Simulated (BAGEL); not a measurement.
**C4H6 (1-butyne): B3LYP/6-31G(d) (density fitting with cc-pvqz-jkfit, spherical functions)**

What is the energy change on altering one bond length of C4H6 (1-butyne) at B3LYP/6-31G* (density fitting with cc-pvqz-jkfit, spherical functions)? 

The calculation is run with BAGEL 1.2.2.

**The experiment to reproduce.**

From NIST CCCBDB, for the gas: dipole moment 0.78 D.

The runs below are set against these values where they give the same quantity.

**1. The structure to begin with**

The species is C4H6 (10 atoms), meant as a singlet with charge 0. As SMILES, `C#CCC`. The shape is that of a PBE0-D4/def2-TZVP optimisation.

Bond lengths: C1–C2 1.201 Å, C2–C3 1.453 Å, C3–C4 1.526 Å, C1–H5 1.064 Å, C3–H6 1.095 Å, C3–H7 1.095 Å, C4–H8 1.092 Å, C4–H9 1.091 Å, C4–H10 1.091 Å. Some angles: C1–C2–C3 178.8°, C2–C3–C4 112.8°, C2–C1–H5 179.7°, C2–C3–H6 108.8°, C2–C3–H7 108.8°, C4–C3–H6 110.0°, C4–C3–H7 110.0°, C3–C4–H8 110.4°, C3–C4–H9 110.8°, C3–C4–H10 110.8°.

**2. The energy at B3LYP/6-31G(d) (density fitting with cc-pvqz-jkfit, spherical functions)**

input.json reads:

```json
{ "bagel" : [

{
  "title" : "molecule",
  "basis" : "6-31gs.json",
  "df_basis" : "cc-pvqz-jkfit",
  "angstrom" : true,
  "geometry" : [
    { "atom" : "C", "xyz" : [   -0.710750,    1.680210,   -1.381330 ] },
    { "atom" : "C", "xyz" : [   -0.058400,    0.889370,   -0.756470 ] },
    { "atom" : "C", "xyz" : [    0.705410,   -0.079680,    0.011620 ] },
    { "atom" : "C", "xyz" : [   -0.176980,   -0.989860,    0.861700 ] },
    { "atom" : "H", "xyz" : [   -1.283760,    2.383410,   -1.937480 ] },
    { "atom" : "H", "xyz" : [    1.308110,   -0.680710,   -0.677310 ] },
    { "atom" : "H", "xyz" : [    1.415170,    0.455960,    0.650710 ] },
    { "atom" : "H", "xyz" : [    0.435830,   -1.700320,    1.420050 ] },
    { "atom" : "H", "xyz" : [   -0.763300,   -0.406590,    1.573470 ] },
    { "atom" : "H", "xyz" : [   -0.871330,   -1.551790,    0.235040 ] }
  ]
},
{ "title" : "ks", "xc_func" : "b3lyp" },
{ "title" : "print", "file" : "orbitals.molden", "orbitals" : true }

]}
```

The basis set 6-31G* is read from a file made from the Basis Set Exchange's data (not shown).

Started as:

```bash
$ BAGEL_NUM_THREADS=1 BAGEL input.json > input.out
```

Output:

```text
* using 1 threads per process

  ===============================================================
  ===============================================================

  *** Geometry ***

  { "atom" : "C", "xyz" : [     -1.343123,      3.175137,     -2.610335 ] },
  { "atom" : "C", "xyz" : [     -0.110360,      1.680666,     -1.429521 ] },
  { "atom" : "C", "xyz" : [      1.333032,     -0.150573,      0.021959 ] },
  { "atom" : "C", "xyz" : [     -0.334444,     -1.870564,      1.628377 ] },
  { "atom" : "H", "xyz" : [     -2.425955,      4.503992,     -3.661307 ] },
  { "atom" : "H", "xyz" : [      2.471970,     -1.286355,     -1.279930 ] },
  { "atom" : "H", "xyz" : [      2.674284,      0.861640,      1.229664 ] },
  { "atom" : "H", "xyz" : [      0.823599,     -3.213139,      2.683506 ] },
  { "atom" : "H", "xyz" : [     -1.442428,     -0.768344,      2.973427 ] },
  { "atom" : "H", "xyz" : [     -1.646575,     -2.932458,      0.444161 ] },

  Number of auxiliary basis functions:      730

  Since a DF basis is specified, we compute 2- and 3-index integrals:
    o Being stored without compression. Storage requirement is 0.027 GB

  Number of basis functions:       68
  Number of electrons      :       30

    * METHOD: MOLECULE                             1.17

  *** Kohn-Sham DFT ***

    * Removing 17771 points whose weight is below 1.00e-10
    * Grid points: 131289

  === Nuclear Repulsion ===
   103.2099792519

       - DIIS with orbital gradients will be used.

  === KS iteration (b3lyp / 6-31gs.json) ===
      0       -125.71294511          0.15701847           0.73
      1       -129.73395512          0.13690759           0.66
      2       -118.88200389          0.18284767           0.67
      3       -153.28344869          0.09464796           0.70
      4       -154.21837147          0.07556637           0.69
      5       -154.33300743          0.07365831           0.72
      6       -154.38591529          0.07228785           0.74
      7       -150.42401327          0.11275323           0.75
      8       -155.87982975          0.01589771           0.70
      9       -155.95099677          0.00628436           0.67
     10       -155.96175493          0.00223596           0.69
     11       -155.96315017          0.00058381           0.68
     12       -155.96324753          0.00022674           0.75
     13       -155.96326350          0.00008210           0.72
     14       -155.96326564          0.00001585           0.71
     15       -155.96326565          0.00001413           0.72
     16       -155.96326570          0.00000453           0.72
     17       -155.96326570          0.00000092           0.79
     18       -155.96326570          0.00000016           0.74
     19       -155.96326570          0.00000008           0.76
     20       -155.96326570          0.00000001           0.72
     21       -155.96326570          0.00000001           0.72
    * SCF iteration converged.

    * Permanent dipole moment:
           (   -0.110363,     0.185421,    -0.149728) a.u.

    * METHOD: KS                                  17.33

    * METHOD: PRINT                                0.02

  ===============================================================
```

It took 19 s on 1 thread of Intel Xeon Platinum 8259CL at 2.50GHz (Skylake/Cascade Lake), shared host; peak memory 0.42 GiB.

**3. The distorted shape, same level**

input.json reads:

```json
{ "bagel" : [

{
  "title" : "molecule",
  "basis" : "6-31gs.json",
  "df_basis" : "cc-pvqz-jkfit",
  "angstrom" : true,
  "geometry" : [
    { "atom" : "C", "xyz" : [      -1.201024,       2.248608,      -1.828034 ] },
    { "atom" : "C", "xyz" : [      -0.548674,       1.457768,      -1.203174 ] },
    { "atom" : "C", "xyz" : [       0.215136,       0.488718,      -0.435084 ] },
    { "atom" : "C", "xyz" : [      -0.667254,      -0.421462,       0.414996 ] },
    { "atom" : "H", "xyz" : [      -1.774034,       2.951808,      -2.384184 ] },
    { "atom" : "H", "xyz" : [       0.817836,      -0.112312,      -1.124014 ] },
    { "atom" : "H", "xyz" : [       0.924896,       1.024358,       0.204006 ] },
    { "atom" : "H", "xyz" : [       0.435830,      -1.700320,       1.420050 ] },
    { "atom" : "H", "xyz" : [      -1.253574,       0.161808,       1.126766 ] },
    { "atom" : "H", "xyz" : [      -1.361604,      -0.983392,      -0.211664 ] }
  ]
},

{
  "title" : "ks",
  "xc_func" : "b3lyp",
  "charge" : 0
},

{
  "title" : "print",
  "file" : "orbitals.molden",
  "orbitals" : true
}

]}
```

The basis set 6-31G* is read from a file made from the Basis Set Exchange's data (not shown).

Started as:

```bash
$ BAGEL_NUM_THREADS=1 BAGEL input.json > input.out
```

Output:

```text
* using 1 threads per process

  ===============================================================
  ===============================================================

  *** Geometry ***

  { "atom" : "C", "xyz" : [     -2.269606,      4.249253,     -3.454484 ] },
  { "atom" : "C", "xyz" : [     -1.036844,      2.754782,     -2.273669 ] },
  { "atom" : "C", "xyz" : [      0.406548,      0.923543,     -0.822190 ] },
  { "atom" : "C", "xyz" : [     -1.260927,     -0.796448,      0.784229 ] },
  { "atom" : "H", "xyz" : [     -3.352438,      5.578109,     -4.505455 ] },
  { "atom" : "H", "xyz" : [      1.545486,     -0.212239,     -2.124079 ] },
  { "atom" : "H", "xyz" : [      1.747800,      1.935756,      0.385515 ] },
  { "atom" : "H", "xyz" : [      0.823599,     -3.213139,      2.683506 ] },
  { "atom" : "H", "xyz" : [     -2.368912,      0.305773,      2.129279 ] },
  { "atom" : "H", "xyz" : [     -2.573059,     -1.858342,     -0.399987 ] },

  Number of auxiliary basis functions:      730

  Since a DF basis is specified, we compute 2- and 3-index integrals:
    o Being stored without compression. Storage requirement is 0.027 GB

  Number of basis functions:       68
  Number of electrons      :       30

    * METHOD: MOLECULE                             1.41

  *** Kohn-Sham DFT ***

    * Removing 16824 points whose weight is below 1.00e-10
    * Grid points: 132236

  === Nuclear Repulsion ===
   101.0013685182

       - DIIS with orbital gradients will be used.

  === KS iteration (b3lyp / 6-31gs.json) ===
      0       -125.91918570          0.15706268           0.74
      1       -129.92110273          0.14543644           0.76
      2       -120.54043638          0.20423760           0.76
      3       -148.26532543          0.11897570           0.76
      4       -146.59518732          0.12717307           0.77
      5       -155.08402438          0.04696994           0.75
      6       -155.61611673          0.02547829           0.73
      7       -155.77000941          0.01153558           0.75
      8       -155.82096576          0.00625922           0.75
      9       -155.83863887          0.00124356           0.73
     10       -155.83895528          0.00071364           0.77
     11       -155.83911165          0.00012030           0.73
     12       -155.83911567          0.00005464           0.74
     13       -155.83911642          0.00002186           0.69
     14       -155.83911644          0.00001701           0.70
     15       -155.83911656          0.00000226           0.72
     16       -155.83911656          0.00000031           0.72
     17       -155.83911656          0.00000011           0.74
     18       -155.83911656          0.00000005           0.77
     19       -155.83911656          0.00000002           0.76
     20       -155.83911656          0.00000001           0.74
    * SCF iteration converged.

    * Permanent dipole moment:
           (    0.132227,    -0.221355,     0.178787) a.u.

    * METHOD: KS                                  17.26

    * METHOD: PRINT                                0.02

  ===============================================================
```

Run time: 19 s. Hardware: 1 thread of Intel Xeon Platinum 8259CL at 2.50GHz (Skylake/Cascade Lake), shared host; peak memory 0.42 GiB.

**4. Outcome**

At B3LYP/6-31G* (density fitting with cc-pvqz-jkfit, spherical functions):

```
                                                         quantity          value
                                        first shape: total energy  -155.96327 Eh
                                       first shape: dipole moment         0.67 D
                                         first shape: HOMO energy       -7.03 eV
                                         first shape: LUMO energy        1.62 eV
                                       first shape: HOMO–LUMO gap        8.65 eV
                                    distorted shape: total energy  -155.83912 Eh
                                   distorted shape: dipole moment         0.80 D
                                     distorted shape: HOMO energy       -7.24 eV
                                     distorted shape: LUMO energy       -1.67 eV
                                   distorted shape: HOMO–LUMO gap        5.57 eV
energy change with the C4–H8 bond stretched from 1.092 to 1.965 Å       3.378 eV
```

What this shows: With the C4–H8 bond stretched from 1.092 to 1.965 Å the energy rises by 3.38 eV (78 kcal/mol). The first shape isn't relaxed at this level, so the change isn't measured from a minimum. A restricted reference can't describe the breaking bond well at this length. Experiment gives 0.78 D for the dipole moment (NIST CCCBDB), so the computed value is 0.11 D (14 %) too low.
